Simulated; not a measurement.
# CH2Si (triplet): one geometry, many settings at distance Si1–H3 = 5.041 Å

What do other methods and options give for CH2Si (triplet) at this geometry, and how long do they take?

Method: the settings change from run to run; program: unnamed code, Gaussian basis.

14 further runs of the same task are left out: 3 for a mislabelled method, 10 that didn't finish, 1 set aside as unsound or not needed.

### 1 The geometry

The geometry derives from a PBE0/def2-TZVP stationary point (not a proven minimum). One bond is set to the value named and the two fragments are kept rigid.

4 atoms, charge 0, spin multiplicity 3.

Atoms are counted from 1 here; the program's logs count them from 0.

Bond lengths: Si1–C2 1.820 Å, Si1–H4 1.492 Å. Angles: C2–Si1–H4 125.7°.

### 2 MP2 on ROHF/STO-3G

in.yaml

```yaml
crystal:
  periodic: [false, false, false]
  atoms:
    - {symbol: Si, position_ang: [0.000000, -0.069010, 0.427990]}
    - {symbol: C, position_ang: [0.000000, -0.069010, -1.392266]}
    - {symbol: H, position_ang: [0.000000, 4.026760, 3.366757]}
    - {symbol: H, position_ang: [0.000000, -1.281499, 1.297966]}
basis:
  gaussian: {orbitals: STO-3G}
magnetization: {spin_polarized: false, initial_magnetization: 2}
correlation: {method: mp2, electrons: outside_noble_gas}
```

Command:

```console
$ dft run in.yaml --threads 1 --pin off --events-out ev --progress --plain --max-ram 2393MiB
```

Log:

```text
Functional definition: HF
  name "HF"
  cite "Fock, Z. Phys. 61, 126 (1930) doi:10.1007/BF01340294"
  parent pbe
  exchange = exact_x
  correlation = 0
178 factors; integrals over basis functions are off by at most 2.5e-5 eV
mean field evaluation 1: about -8799.0716 eV, gradient 8.8e0 eV
mean field evaluation 2: about -8799.0800 eV, gradient 8.8e0 eV
mean field evaluation 4: about -8792.8859 eV, gradient 1.6e1 eV
mean field evaluation 8: about -8810.0236 eV, gradient 1.2e0 eV
mean field evaluation 16: about -8810.0759 eV, gradient 2.1e-6 eV
mean field evaluation 32: about -8803.9902 eV, gradient 9.6e0 eV
mean field evaluation 64: about -8809.6393 eV, gradient 2.3e0 eV
mean field evaluation 96: about -8807.2053 eV, gradient 4.5e0 eV
mean field evaluation 128: about -8809.6231 eV, gradient 5.8e0 eV
mean field -8810.07589008 eV, -323.7643172765 hartree, gradient 1.3e-6 eV, S^2 2.000000; 14 other end points of the search recorded, 0 dependent functions left out
mean field evaluation 160: about -8799.6496 eV, gradient 6.1e0 eV
unrestricted determinant -8810.80185419 eV, -323.7909959655 hartree, S^2 3.0658
6 core orbitals not correlated: weight in the atoms' cores, before any rotation towards them, 1.000 or more for the frozen orbitals, at most 0.000 for the correlated occupied ones
reference -8810.07589008 eV, -323.7643172765 hartree; 6, 4 occupied and 4, 6 virtual orbitals, 178 factors
second order -1.80569866 eV of doubles, -0.01077657 eV of singles
Total energy: -8811.89236532 eV, -323.8310715102 hartree
```

Wall time 0.6 s (1 thread of Arm Neoverse N1, shared host).

### 3 BCCD on ROHF/cc-pVDZ

Edit in.yaml of step 2 so:

```diff
@@ -8,4 +8,6 @@
 basis:
-  gaussian: {orbitals: STO-3G}
+  gaussian: {orbitals: cc-pVDZ}
 magnetization: {spin_polarized: false, initial_magnetization: 2}
-correlation: {method: mp2, electrons: outside_noble_gas}
+correlation: {method: bccd, electrons: outside_noble_gas}
+scf: {lower_state_search: light}
+output: {forces: true}
```

Same command.

Log:

```text
Functional definition: HF
  name "HF"
  cite "Fock, Z. Phys. 61, 126 (1930) doi:10.1007/BF01340294"
  parent pbe
  exchange = exact_x
  correlation = 0
403 factors; integrals over basis functions are off by at most 1.4e-3 eV
mean field evaluation 1: about -8913.8544 eV, gradient 1.4e1 eV
mean field evaluation 2: about -8913.8570 eV, gradient 1.4e1 eV
mean field evaluation 4: about -8915.0668 eV, gradient 3.1e0 eV
mean field evaluation 8: about -8915.2009 eV, gradient 5.1e-1 eV
mean field evaluation 16: about -8915.2304 eV, gradient 3.0e-6 eV
mean field evaluation 32: about -8915.0632 eV, gradient 3.1e0 eV
mean field evaluation 64: about -8915.2294 eV, gradient 1.1e-1 eV
mean field evaluation 96: about -8913.5957 eV, gradient 1.9e1 eV
mean field evaluation 128: about -8911.7088 eV, gradient 7.1e0 eV
mean field evaluation 160: about -8912.8807 eV, gradient 1.5e1 eV
mean field evaluation 192: about -8908.7382 eV, gradient 1.3e0 eV
mean field evaluation 224: about -8914.2697 eV, gradient 4.6e-3 eV
mean field evaluation 256: about -8911.1781 eV, gradient 1.9e-2 eV
mean field evaluation 288: about -8911.6652 eV, gradient 4.8e-3 eV
mean field evaluation 320: about -8914.2697 eV, gradient 1.8e-3 eV
mean field evaluation 352: about -8911.6646 eV, gradient 1.0e-1 eV
mean field evaluation 384: about -8915.7924 eV, gradient 3.8e-2 eV
mean field evaluation 416: about -8914.2697 eV, gradient 8.5e-4 eV
mean field evaluation 448: about -8913.0669 eV, gradient 6.0e-1 eV
mean field evaluation 480: about -8915.2790 eV, gradient 3.9e-6 eV
mean field -8915.79239866 eV, -327.6493273094 hartree, gradient 1.3e-6 eV, S^2 2.000000; 15 other end points of the search recorded, 0 dependent functions left out
mean field evaluation 512: about -8916.0440 eV, gradient 2.1e-4 eV
mean field evaluation 544: about -8916.6103 eV, gradient 4.7e0 eV
mean field evaluation 576: about -8914.4901 eV, gradient 9.9e0 eV
mean field evaluation 608: about -8916.2051 eV, gradient 1.9e0 eV
mean field evaluation 640: about -8916.0440 eV, gradient 2.5e-4 eV
mean field evaluation 672: about -8915.2253 eV, gradient 1.7e-1 eV
determinant -8915.79239866 eV, -327.6493273094 hartree, with singles and doubles -8921.73646522 eV, -327.8677677268 hartree
determinant -8915.27898875 eV, -327.6304598433 hartree, with singles and doubles -8921.70032682 eV, -327.8664396651 hartree
determinant -8915.23036124 eV, -327.6286728155 hartree, with singles and doubles -8921.93068819 eV, -327.8749052890 hartree
determinant -8914.26972575 eV, -327.5933701124 hartree, with singles and doubles -8919.82172476 eV, -327.7974023127 hartree
determinant -8913.08512540 eV, -327.5498368524 hartree, with singles and doubles -8919.91595018 eV, -327.8008650328 hartree
determinant -8915.79239866 eV, -327.6493273094 hartree, with singles and doubles -8921.74666705 eV, -327.8681426371 hartree
determinant -8915.27898875 eV, -327.6304598433 hartree, with singles and doubles -8921.94163884 eV, -327.8753077181 hartree
determinant -8915.23036124 eV, -327.6286728155 hartree, with singles and doubles -8921.94137543 eV, -327.8752980380 hartree
unrestricted determinant -8916.99056176 eV, -327.6933589914 hartree, S^2 3.5276
6 core orbitals not correlated: weight in the atoms' cores, before any rotation towards them, 1.000 or more for the frozen orbitals, at most 0.000 for the correlated occupied ones
reference -8915.23036124 eV, -327.6286728155 hartree; 6, 4 occupied and 30, 32 virtual orbitals, 403 factors
second order -5.60658061 eV of doubles, -0.08714109 eV of singles
cycle   1  -6.54002893 eV  change    1.7e-1 eV  update   5.6e-2
cycle   2  -6.65411623 eV  change   -1.1e-1 eV  update   2.2e-2
cycle   3  -6.65434359 eV  change   -2.3e-4 eV  update   7.7e-3
cycle   4  -6.64675100 eV  change    7.6e-3 eV  update   5.7e-3
cycle   5  -6.64835656 eV  change   -1.6e-3 eV  update   4.5e-3
cycle   6  -6.65127455 eV  change   -2.9e-3 eV  update   3.6e-3
cycle   7  -6.65223014 eV  change   -9.6e-4 eV  update   3.0e-3
cycle   8  -6.65199385 eV  change    2.4e-4 eV  update   2.6e-3
cycle   9  -6.65353315 eV  change   -1.5e-3 eV  update   2.2e-3
cycle  10  -6.65348946 eV  change    4.4e-5 eV  update   1.6e-3
cycle  11  -6.65349964 eV  change   -1.0e-5 eV  update   1.1e-3
cycle  12  -6.65257073 eV  change    9.3e-4 eV  update   6.4e-4
cycle  13  -6.65291871 eV  change   -3.5e-4 eV  update   2.8e-4
cycle  14  -6.65240232 eV  change    5.2e-4 eV  update   1.6e-4
cycle  15  -6.65256960 eV  change   -1.7e-4 eV  update   9.5e-5
cycle  16  -6.65260292 eV  change   -3.3e-5 eV  update   6.2e-5
cycle  17  -6.65254426 eV  change    5.9e-5 eV  update   4.1e-5
cycle  18  -6.65258742 eV  change   -4.3e-5 eV  update   3.0e-5
cycle  19  -6.65256581 eV  change    2.2e-5 eV  update   1.8e-5
cycle  20  -6.65256552 eV  change    3.0e-7 eV  update   1.1e-5
cycle  21  -6.65256145 eV  change    4.1e-6 eV  update   6.0e-6
cycle  22  -6.65256045 eV  change    1.0e-6 eV  update   3.3e-6
cycle  23  -6.65255907 eV  change    1.4e-6 eV  update   2.0e-6
cycle  24  -6.65256035 eV  change   -1.3e-6 eV  update   1.2e-6
WARN: the results are in doubt because among natural orbitals full CI differs from the method by -0.163 eV
the calculation of the forces begins
Total energy: -8921.88292159 eV, -327.8731498991 hartree
Atom 0 at     0.000000    -0.069010     0.427990 Å, force     0.000000     0.219381    -2.259029 eV/Å
Atom 1 at     0.000000    -0.069010    -1.392266 Å, force    -0.000000    -0.070613     2.258803 eV/Å
Atom 2 at     0.000000     4.026760     3.366757 Å, force     0.000000    -0.000410    -0.000276 eV/Å
Atom 3 at     0.000000    -1.281499     1.297966 Å, force     0.000000    -0.148358     0.000502 eV/Å
Dipole moment:    -0.000000    -0.028437     0.433970 e Å
In doubt: among natural orbitals full CI differs from the method by -0.163 eV
```

Run time: 16 s. Hardware: 1 thread of Arm Neoverse N1, shared host.

From the report: correlation -6.6526 eV; largest double amplitude 0.16. The program marks this result as in doubt; its last lines say why.

### 4 NEVPT2(2,5)/cc-pVDZ

Edit in.yaml of step 3 so:

```diff
@@ -10,4 +10,3 @@
 magnetization: {spin_polarized: false, initial_magnetization: 2}
-correlation: {method: bccd, electrons: outside_noble_gas}
-scf: {lower_state_search: light}
-output: {forces: true}
+hamiltonian: {pseudopotentials: {relativity: scalar}}
+correlation: {method: sc_nevpt2, electrons: outside_noble_gas, active_space: {window: {electrons: 2, orbitals: 5}}}
```

The command is unchanged.

Log:

```text
Functional definition: HF
  name "HF"
  cite "Fock, Z. Phys. 61, 126 (1930) doi:10.1007/BF01340294"
  parent pbe
  exchange = exact_x
  correlation = 0
403 factors; integrals over basis functions are off by at most 1.4e-3 eV
mean field evaluation 1: about -8929.0126 eV, gradient 1.4e1 eV
mean field evaluation 2: about -8929.0152 eV, gradient 1.4e1 eV
mean field evaluation 4: about -8930.2217 eV, gradient 3.1e0 eV
mean field evaluation 8: about -8930.3565 eV, gradient 5.0e-1 eV
mean field evaluation 16: about -8930.3848 eV, gradient 2.4e-6 eV
mean field evaluation 32: about -8929.2209 eV, gradient 3.5e0 eV
mean field evaluation 64: about -8930.4299 eV, gradient 5.6e-4 eV
mean field evaluation 96: about -8930.3848 eV, gradient 3.8e-5 eV
mean field -8930.94875264 eV, -328.2063130451 hartree, gradient 1.3e-6 eV, S^2 2.000000; 12 other end points of the search recorded, 0 dependent functions left out
reference -8930.94875264 eV, -328.2063130451 hartree; 12, 10 occupied and 30, 32 virtual orbitals, 403 factors
state -8930.94879934 eV, -328.2063147611 hartree
state -8930.94879934 eV, -328.2063147611 hartree; corrected -8935.44861348 eV, -328.3716798808 hartree
state -8930.43001413 eV, -328.1872497563 hartree
state -8930.43001413 eV, -328.1872497563 hartree; corrected -8935.39387617 eV, -328.3696683218 hartree
state -8930.94879934 eV, -328.2063147611 hartree; corrected -8935.44861348 eV, -328.3716798808 hartree
WARN: 3 active orbitals are nearly empty or full. The corrections depend on them more than the energy does, and are more stable in an active space without them
Total energy: -8935.44861348 eV, -328.3716798808 hartree
Relativity: scalar
```

Wall time 13 s (1 thread of Arm Neoverse N1, shared host).

From the report: 12 determinants; active occupations 1.00, 1.00, 0.00, 0.00, 0.00. 

### 5 BCCD(T) on UHF/cc-pVDZ

in.yaml

```yaml
crystal:
  periodic: [false, false, false]
  atoms:
    - {symbol: Si, position_ang: [0.000000, -0.069010, 0.427990]}
    - {symbol: C, position_ang: [0.000000, -0.069010, -1.392266]}
    - {symbol: H, position_ang: [0.000000, 4.026760, 3.366757]}
    - {symbol: H, position_ang: [0.000000, -1.281499, 1.297966]}
basis:
  gaussian: {orbitals: cc-pVDZ, fitting: {mean_field: def2-universal-jkfit}}
magnetization: {spin_polarized: true, initial_magnetization: 2}
correlation: {method: bccd_t, electrons: valence}
accuracy: high
```

Same command.

Log:

```text
Functional definition: HF
  name "HF"
  cite "Fock, Z. Phys. 61, 126 (1930) doi:10.1007/BF01340294"
  parent pbe
  exchange = exact_x
  correlation = 0
239 factors; integrals over basis functions are off by at most 7.3e-1 eV
mean field evaluation 1: about -8913.9205 eV, gradient 1.1e1 eV
mean field evaluation 2: about -8914.4914 eV, gradient 9.9e0 eV
mean field evaluation 4: about -8915.3835 eV, gradient 1.5e0 eV
mean field evaluation 8: about -8915.7579 eV, gradient 1.4e0 eV
mean field evaluation 16: about -8916.2889 eV, gradient 1.3e0 eV
mean field evaluation 32: about -8916.9902 eV, gradient 2.5e-8 eV
mean field evaluation 64: about -8916.0428 eV, gradient 1.1e-1 eV
mean field evaluation 96: about -8910.2397 eV, gradient 1.7e1 eV
mean field evaluation 128: about -8916.4223 eV, gradient 1.9e0 eV
mean field evaluation 160: about -8916.2986 eV, gradient 2.2e-4 eV
mean field evaluation 192: about -8915.3699 eV, gradient 2.0e0 eV
mean field evaluation 224: about -8916.1904 eV, gradient 4.5e-1 eV
mean field evaluation 256: about -8916.4563 eV, gradient 1.5e-3 eV
mean field evaluation 288: about -8914.8389 eV, gradient 6.2e0 eV
mean field evaluation 320: about -8915.2158 eV, gradient 3.0e-1 eV
mean field evaluation 352: about -8915.9732 eV, gradient 8.8e-2 eV
mean field evaluation 384: about -8915.9746 eV, gradient 5.2e-4 eV
mean field evaluation 416: about -8915.4969 eV, gradient 2.0e0 eV
mean field evaluation 448: about -8915.8046 eV, gradient 1.2e0 eV
mean field evaluation 480: about -8915.9319 eV, gradient 3.9e-1 eV
mean field evaluation 512: about -8916.0059 eV, gradient 7.4e-2 eV
mean field evaluation 544: about -8916.0096 eV, gradient 2.7e-2 eV
mean field evaluation 576: about -8915.2891 eV, gradient 8.4e-3 eV
mean field evaluation 608: about -8915.9543 eV, gradient 9.5e-1 eV
mean field evaluation 640: about -8915.9303 eV, gradient 6.3e-3 eV
mean field evaluation 672: about -8914.6019 eV, gradient 6.9e-3 eV
mean field evaluation 704: about -8916.0700 eV, gradient 5.4e-1 eV
mean field -8916.99023256 eV, -327.6933468936 hartree, gradient 2.5e-8 eV, S^2 3.527660; 29 other end points of the search recorded, 0 dependent functions left out
determinant -8916.99023256 eV, -327.6933468936 hartree, with singles and doubles -8921.80800174 eV, -327.8703966454 hartree
determinant -8916.49027871 eV, -327.6749739285 hartree, with singles and doubles -8921.20292451 eV, -327.8481604674 hartree
determinant -8916.45629075 eV, -327.6737248940 hartree, with singles and doubles -8921.73605513 eV, -327.8677526561 hartree
determinant -8916.44024262 eV, -327.6731351359 hartree, with singles and doubles -8921.74753084 eV, -327.8681743807 hartree
determinant -8916.29857327 eV, -327.6679288834 hartree, with singles and doubles -8921.31322821 eV, -327.8522140536 hartree
determinant -8916.24057905 eV, -327.6657976350 hartree, with singles and doubles -8921.66320615 eV, -327.8650755054 hartree
determinant -8916.07535775 eV, -327.6597258643 hartree, with singles and doubles -8921.80857807 eV, -327.8704178252 hartree
determinant -8916.04353307 eV, -327.6585563289 hartree, with singles and doubles -8921.89318880 eV, -327.8735272118 hartree
determinant -8916.01022188 eV, -327.6573321651 hartree, with singles and doubles -8921.55834956 eV, -327.8612220969 hartree
determinant -8915.99085073 eV, -327.6566202887 hartree, with singles and doubles -8921.62478910 eV, -327.8636637050 hartree
determinant -8915.97455288 eV, -327.6560213539 hartree, with singles and doubles -8921.12745659 eV, -327.8453870722 hartree
determinant -8915.93037674 eV, -327.6543979107 hartree, with singles and doubles -8921.64954438 eV, -327.8645734447 hartree
determinant -8915.81989613 eV, -327.6503378230 hartree, with singles and doubles -8920.51436285 eV, -327.8228562930 hartree
determinant -8915.48107253 eV, -327.6378862852 hartree, with singles and doubles -8920.66298431 eV, -327.8283180309 hartree
determinant -8915.28905716 eV, -327.6308298508 hartree, with singles and doubles -8921.05774629 eV, -327.8428252661 hartree
determinant -8915.21923484 eV, -327.6282639279 hartree, with singles and doubles -8919.96103604 eV, -327.8025219078 hartree
determinant -8915.05705023 eV, -327.6223037531 hartree, with singles and doubles -8920.39075584 eV, -327.8183138191 hartree
determinant -8914.60193611 eV, -327.6055786178 hartree, with singles and doubles -8918.99471841 eV, -327.7670103899 hartree
determinant -8914.44239881 eV, -327.5997157303 hartree, with singles and doubles -8919.82528944 eV, -327.7975333120 hartree
determinant -8916.99023256 eV, -327.6933468936 hartree, with singles and doubles -8921.89799316 eV, -327.8737037691 hartree
determinant -8916.45629075 eV, -327.6737248940 hartree, with singles and doubles -8921.95413151 eV, -327.8757668152 hartree
determinant -8916.44024262 eV, -327.6731351359 hartree, with singles and doubles -8921.84527751 eV, -327.8717665045 hartree
determinant -8916.24057905 eV, -327.6657976350 hartree, with singles and doubles -8921.73696081 eV, -327.8677859393 hartree
determinant -8916.07535775 eV, -327.6597258643 hartree, with singles and doubles -8921.95351122 eV, -327.8757440202 hartree
determinant -8916.04353307 eV, -327.6585563289 hartree, with singles and doubles -8921.97108609 eV, -327.8763898846 hartree
determinant -8916.01022188 eV, -327.6573321651 hartree, with singles and doubles -8921.71106123 eV, -327.8668341471 hartree
determinant -8915.99085073 eV, -327.6566202887 hartree, with singles and doubles -8921.72347418 eV, -327.8672903146 hartree
determinant -8915.93037674 eV, -327.6543979107 hartree, with singles and doubles -8921.71901331 eV, -327.8671263806 hartree
6 core orbitals not correlated: weight in the atoms' cores, before any rotation towards them, 1.000 or more for the frozen orbitals, at most 0.000 for the correlated occupied ones
reference -8916.99023256 eV, -327.6933468936 hartree; 6, 4 occupied and 30, 32 virtual orbitals, 239 factors
second order -3.50305233 eV of doubles, -0.00000000 eV of singles
cycle   1  -4.97222493 eV  change   -6.4e-2 eV  update   1.0e-1
cycle   2  -4.95967536 eV  change    1.3e-2 eV  update   3.1e-2
cycle   3  -4.90533225 eV  change    5.4e-2 eV  update   2.3e-2
cycle   4  -4.88764146 eV  change    1.8e-2 eV  update   1.7e-2
cycle   5  -4.88914442 eV  change   -1.5e-3 eV  update   1.2e-2
cycle   6  -4.89401428 eV  change   -4.9e-3 eV  update   9.5e-3
cycle   7  -4.90554326 eV  change   -1.2e-2 eV  update   7.8e-3
cycle   8  -4.90745653 eV  change   -1.9e-3 eV  update   6.1e-3
cycle   9  -4.90367986 eV  change    3.8e-3 eV  update   4.5e-3
cycle  10  -4.89772410 eV  change    6.0e-3 eV  update   3.1e-3
cycle  11  -4.89046330 eV  change    7.3e-3 eV  update   2.1e-3
cycle  12  -4.89083975 eV  change   -3.8e-4 eV  update   1.3e-3
cycle  13  -4.89014749 eV  change    6.9e-4 eV  update   7.2e-4
cycle  14  -4.89263351 eV  change   -2.5e-3 eV  update   4.4e-4
cycle  15  -4.89073949 eV  change    1.9e-3 eV  update   2.6e-4
cycle  16  -4.89007635 eV  change    6.6e-4 eV  update   1.8e-4
cycle  17  -4.89065247 eV  change   -5.8e-4 eV  update   1.4e-4
cycle  18  -4.89137643 eV  change   -7.2e-4 eV  update   8.0e-5
cycle  19  -4.89108465 eV  change    2.9e-4 eV  update   5.3e-5
cycle  20  -4.89118485 eV  change   -1.0e-4 eV  update   2.6e-5
cycle  21  -4.89121571 eV  change   -3.1e-5 eV  update   1.1e-5
cycle  22  -4.89122663 eV  change   -1.1e-5 eV  update   6.4e-6
cycle  23  -4.89123379 eV  change   -7.2e-6 eV  update   4.5e-6
cycle  24  -4.89123797 eV  change   -4.2e-6 eV  update   3.3e-6
cycle  25  -4.89123959 eV  change   -1.6e-6 eV  update   2.6e-6
cycle  26  -4.89124313 eV  change   -3.5e-6 eV  update   1.8e-6
cycle  27  -4.89124307 eV  change    6.3e-8 eV  update   1.1e-6
cycle  28  -4.89124486 eV  change   -1.8e-6 eV  update   5.5e-7
cycle  29  -4.89124560 eV  change   -7.4e-7 eV  update   3.0e-7
cycle  30  -4.89124554 eV  change    6.6e-8 eV  update   2.1e-7
cycle  31  -4.89124529 eV  change    2.5e-7 eV  update   1.5e-7
cycle  32  -4.89124536 eV  change   -7.2e-8 eV  update   1.1e-7
cycle  33  -4.89124573 eV  change   -3.7e-7 eV  update   9.5e-8
cycle  34  -4.89124572 eV  change    1.4e-8 eV  update   6.5e-8
cycle  35  -4.89124567 eV  change    4.1e-8 eV  update   4.6e-8
cycle  36  -4.89124568 eV  change   -1.0e-8 eV  update   3.0e-8
cycle  37  -4.89124569 eV  change   -3.1e-9 eV  update   1.6e-8
cycle  38  -4.89124570 eV  change   -1.2e-8 eV  update   9.5e-9
cycle  39  -4.89124571 eV  change   -1.4e-8 eV  update   6.0e-9
cycle  40  -4.89124572 eV  change   -6.5e-9 eV  update   3.8e-9
cycle  41  -4.89124573 eV  change   -6.4e-9 eV  update   2.7e-9
cycle  42  -4.89124573 eV  change   -3.5e-9 eV  update   1.8e-9
cycle  43  -4.89124573 eV  change  -7.3e-10 eV  update   1.2e-9
cycle  44  -4.89124573 eV  change  -8.0e-10 eV  update  8.7e-10
cycle  45  -4.89124573 eV  change   6.1e-11 eV  update  6.4e-10
cycle  46  -4.89124573 eV  change  -1.8e-10 eV  update  4.5e-10
cycle  47  -4.89124573 eV  change  -4.2e-10 eV  update  3.2e-10
perturbative correction -0.53944815 eV, -0.0198243538 hartree
WARN: the results are in doubt because among natural orbitals full CI differs from the method by -0.081 eV
Total energy: -8922.42092644 eV, -327.8929212127 hartree
In doubt: among natural orbitals full CI differs from the method by -0.081 eV
```

It took 29 s on 1 thread of Arm Neoverse N1, shared host.

From the report: ⟨S²⟩ of the determinant 3.528 (pure triplet: 2.00); correlation -5.4307 eV; largest double amplitude 0.16. The determinant is far from a pure spin state, so its energy mixes those of several spin states (harmless only where they are near-degenerate, as at dissociation). Mind the lines of doubt at the end of the log.

(Part 1 of 2 ends here.)
